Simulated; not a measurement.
According to DFT-r²SCAN with PAW potentials, Nb in the bcc (W type) structure (Im-3m) relaxes to a = 3.302 Å.

Electronic character: metallic (no gap).

Measured, for comparison: a (Å) 3.294 [static lattice; 0 K; as given in Daniel Mejia-Rodriguez, S. B. Trickey, Physical review. B. (2018), arXiv:1807.09216] against 3.302. The calculation is for a static lattice.

The cell was relaxed with r²SCAN under the symmetry of its start. The run is not spin-polarised. Spin–orbit coupling is left out wherever it is not named.

Potentials: the earlier of the program's two PAW sets. The files were generated under PBE; for other functionals the program regenerates the frozen cores, and for LDA and PBEsol the local potential too.
